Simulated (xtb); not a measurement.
xtb input (GFN2-xTB):

```bash
xtb mol.xyz --gfn 2 --ohess tight --chrg 0 --uhf 2
```
mol.xyz:
```
5

C     -0.15095999     0.00693906    -0.02858576
Cl     1.65328825     0.07889529     0.06199820
H     -0.44600068    -0.63263458    -0.82293232
H     -0.48375190    -0.44347743     0.92774360
H     -0.52656024     1.00421873    -0.16197165
```

Output:

```
-----------------------------------------------------------
     |                   =====================                   |
     |                           x T B                           |
     |                   =====================                   |
     |                         S. Grimme                         |
     |          Mulliken Center for Theoretical Chemistry        |
     |                    University of Bonn                     |
      -----------------------------------------------------------

   xtb is free software: you can redistribute it and/or modify it under
   the terms of the GNU Lesser General Public License as published by
   the Free Software Foundation, either version 3 of the License, or
   (at your option) any later version.

   xtb is distributed in the hope that it will be useful,
   but WITHOUT ANY WARRANTY; without even the implied warranty of
   MERCHANTABILITY or FITNESS FOR A PARTICULAR PURPOSE.  See the
   GNU Lesser General Public License for more details.

   Cite this work as:
   * C. Bannwarth, E. Caldeweyher, S. Ehlert, A. Hansen, P. Pracht,
     J. Seibert, S. Spicher, S. Grimme, WIREs Comput. Mol. Sci., 2020, 11,
     e01493. DOI: 10.1002/wcms.1493

   for GFN2-xTB:
   * C. Bannwarth, S. Ehlert and S. Grimme., J. Chem. Theory Comput., 2019,
     15, 1652-1671. DOI: 10.1021/acs.jctc.8b01176
   for GFN1-xTB:
   * S. Grimme, C. Bannwarth, P. Shushkov, J. Chem. Theory Comput., 2017,
     13, 1989-2009. DOI: 10.1021/acs.jctc.7b00118
   for GFN0-xTB:
   * P. Pracht, E. Caldeweyher, S. Ehlert, S. Grimme, ChemRxiv, 2019, preprint.
     DOI: 10.26434/chemrxiv.8326202.v1
   for GFN-FF:
   * S. Spicher and S. Grimme, Angew. Chem. Int. Ed., 2020, 59, 15665-15673.
     DOI: 10.1002/anie.202004239

   for ALPB and GBSA implicit solvation:
   * S. Ehlert, M. Stahn, S. Spicher, S. Grimme, J. Chem. Theory Comput.,
     2021, 17, 4250-4261. DOI: 10.1021/acs.jctc.1c00471

   for ddCOSMO and CPCM-X implicit solvation:
   * M. Stahn, S. Ehlert, S. Grimme, J. Phys. Chem. A,
     2023, XX, XXXX-XXXX. DOI: 10.1021/acs.jpca.3c04382

   for DFT-D4:
   * E. Caldeweyher, C. Bannwarth and S. Grimme, J. Chem. Phys., 2017,
     147, 034112. DOI: 10.1063/1.4993215
   * E. Caldeweyher, S. Ehlert, A. Hansen, H. Neugebauer, S. Spicher,
     C. Bannwarth and S. Grimme, J. Chem. Phys., 2019, 150, 154122.
     DOI: 10.1063/1.5090222
   * E. Caldeweyher, J.-M. Mewes, S. Ehlert and S. Grimme, Phys. Chem. Chem. Phys.
     2020, 22, 8499-8512. DOI: 10.1039/D0CP00502A

   for sTDA-xTB:
   * S. Grimme and C. Bannwarth, J. Chem. Phys., 2016, 145, 054103.
     DOI: 10.1063/1.4959605

   in the mass-spec context:
   * V. Asgeirsson, C. Bauer and S. Grimme, Chem. Sci., 2017, 8, 4879.
[...]
   full:       -1.046      -0.071       0.522      -0.050      -0.003       0.524

           -------------------------------------------------
          |                Geometry Summary                 |
           -------------------------------------------------

      molecular mass/u    :       50.4874957
   center of mass at/Å    :        1.6442566       0.0773709       0.0620685
  moments of inertia/u·Å² :        0.3445559E+01   0.1139785E+03   0.1139795E+03
rotational constants/cm⁻¹ :        0.4892568E+01   0.1479019E+00   0.1479006E+00

 * 3 selected distances

     #   Z          #   Z                                           value/Å
     1   6 C        3   1 H                                       1.0675545 (min)
     1   6 C        4   1 H                                       1.0677070 (max)
     1   6 C        5   1 H                                       1.0676107

 * 1 distinct bonds (by element types)

   Z      Z             #   av. dist./Å        max./Å        min./Å
   1 H    6 C           3     1.0676241     1.0677070     1.0675545

           -------------------------------------------------
          |               Frequency Printout                |
           -------------------------------------------------
 projected vibrational frequencies (cm⁻¹)
eigval :       -0.00    -0.00    -0.00    -0.00     0.00     0.00
eigval :      -94.70   -91.34    46.14   488.36  1343.74  1343.93
eigval :     3148.23  3240.57  3241.90
 reduced masses (amu)
   1:  1.57   2:  9.44   3: 16.89   4: 29.44   5: 31.89   6: 29.60   7:  1.26   8:  1.26
   9: 17.47  10:  3.18  11:  2.10  12:  2.10  13:  1.01  14:  2.12  15:  2.12
 IR intensities (km·mol⁻¹)
   1:  0.00   2:  0.01   3:  0.00   4:  0.00   5:  0.00   6:  0.00   7:  0.17   8:  0.18
   9:  0.29  10: 68.40  11:  3.03  12:  3.19  13: 17.22  14: 12.06  15: 12.27
 Raman intensities (Ä⁴*amu⁻¹)
   1:  0.00   2:  0.00   3:  0.00   4:  0.00   5:  0.00   6:  0.00   7:  0.00   8:  0.00
   9:  0.00  10:  0.00  11:  0.00  12:  0.00  13:  0.00  14:  0.00  15:  0.00
 output can be read by thermo (or use thermo option).
 writing <g98.out> molden fake output.
 recommended (thermochemical) frequency scaling factor: 1.0
           -------------------------------------------------
          |             Thermodynamic Functions             |
           -------------------------------------------------

c3v symmetry found (for desy threshold:  0.10E+00) used in thermo

          ...................................................
          :                      SETUP                      :
          :.................................................:
          :  # frequencies                           7      :
          :  # imaginary freq.                       2      :
          :  linear?                             false      :
          :  only rotor calc.                    false      :
Note: The following floating-point exceptions are signalling: IEEE_UNDERFLOW_FLAG IEEE_DENORMAL
normal termination of xtb
          :  symmetry                              c3v      :
          :  rotational number                       3      :
          :  scaling factor                  1.0000000      :
          :  rotor cutoff                   50.0000000 cm⁻¹ :
          :  imag. cutoff                  -20.0000000 cm⁻¹ :
          :.................................................:

    mode    ω/cm⁻¹     T·S(HO)/kcal·mol⁻¹    T·S(FR)/kcal·mol⁻¹   T·S(vib)
   ------------------------------------------------------------------------
       1     46.14    -1.48366 ( 42.04%)    -1.07894 ( 57.96%)    -1.24908
   ------------------------------------------------------------------------

   temp. (K)  partition function   enthalpy   heat capacity  entropy
                                   cal/mol     cal/K/mol   cal/K/mol   J/K/mol
 298.15  VIB   5.55                  686.860      2.940      4.923
         ROT  0.539E+04              888.752      2.981     20.055
         INT  0.299E+05             1575.613      5.921     24.978
         TR   0.347E+27             1481.254      4.968     37.664
         TOT                        3056.8665    10.8890    62.6418   262.0931

       T/K    H(0)-H(T)+PV         H(T)/Eh          T*S/Eh         G(T)/Eh
   ------------------------------------------------------------------------
    298.15    0.487143E-02    0.341524E-01    0.297631E-01    0.438928E-02
   ------------------------------------------------------------------------

         :::::::::::::::::::::::::::::::::::::::::::::::::::::
         ::                  THERMODYNAMIC                  ::
         :::::::::::::::::::::::::::::::::::::::::::::::::::::
         :: total free energy          -8.041886551116 Eh   ::
         ::.................................................::
         :: total energy               -8.046275833024 Eh   ::
         :: zero point energy           0.029280977439 Eh   ::
         :: G(RRHO) w/o ZPVE           -0.024891695530 Eh   ::
         :: G(RRHO) contrib.            0.004389281908 Eh   ::
         :::::::::::::::::::::::::::::::::::::::::::::::::::::
imag cut-off (cm-1) :    5.00
 found            2  significant imaginary frequencies
 writing imag mode distorted coords to xtbhess.xyz
 for further optimization.

optimized geometry written to: xtbopt.xyz

           -------------------------------------------------
          | TOTAL ENERGY               -8.046275833024 Eh   |
          | TOTAL ENTHALPY             -8.012123428798 Eh   |
          | TOTAL FREE ENERGY          -8.041886551116 Eh   |
          | GRADIENT NORM               0.000100278911 Eh/α |
          | HOMO-LUMO GAP               8.872094282474 eV   |
           -------------------------------------------------

------------------------------------------------------------------------
------------------------------------------------------------------------
 total:
 SCF:
 ANC optimizer:
 analytical hessian:
```
